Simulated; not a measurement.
According to plane-wave PAW PBE, TaC in the rock salt structure (Fm-3m) relaxes to a = 4.475 Å. C has 6 nearest neighbours from 2.24 Å (octahedral). Against the elements it lies at -0.60 eV/atom, with no fitted shifts.

Electronic character: metallic (no gap).

Measured, for comparison: ΔH_f (eV/atom) -0.75 [room temperature; 298 K; as given in Amanda Wang, Ryan Kingsbury, Matthew McDermott et al., Scientific Reports (2021), doi:10.1038/s41598-021-94550-5] against -0.60. The calculation is for a static lattice.

The PBE relaxation kept the symmetry of its start. No spin polarisation was allowed. The references are the lowest solids computed at this level, not always the standard phases. Spin–orbit coupling is left out wherever it is not named.

Potentials: the later of the program's two PAW sets.
